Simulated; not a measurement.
SnO2 (rutile): measured values beside static-lattice DFT from the program (plane waves, PAW), each functional on its own relaxed cell.

Basis and source of the measured values:
- a, c: room temperature; as given in Zenji Hiroi, Progress in Solid State Chemistry (2015), arXiv:1503.02262
- ε∞: temperature not stated; as given in Jiangang He, Cesare Franchini, Journal of Physics Condensed Matter (2017), arXiv:1706.08159
- K_Hill: temperature not stated; as given in Cormac Toher, Corey Oses, Jose J. Plata et al., Physical Review Materials (2017), arXiv:1611.05714
- C11, C12, C13, C33, C44: temperature not stated; as given in arXiv:1811.08464

```
quantity      measured  HSE06    LDA
------------  --------  -----  -----
a (Å)            4.737  4.755  4.720
c (Å)            3.186  3.188  3.189
ε∞                4.06      –   4.54
K_Hill (GPa)       212      –    208
C11 (GPa)          262      –    249
C12 (GPa)          177      –    179
C13 (GPa)          156      –    155
C33 (GPa)          450      –    431
C44 (GPa)          103      –   94.7
```

Where the basis is not the static lattice, differences also hold thermal and zero-point effects, which the calculations leave out.

All cells were relaxed under the symmetry of their starts (and spin orders); stability against distortions was not tested throughout. Scalar-relativistic: spin–orbit coupling is off unless named, which matters more the heavier the elements.

Potentials: the earlier of the program's two PAW sets. The files were generated under PBE; for other functionals the program regenerates the frozen cores, and for LDA and PBEsol the local potential too.

The program is a plane-wave DFT code.
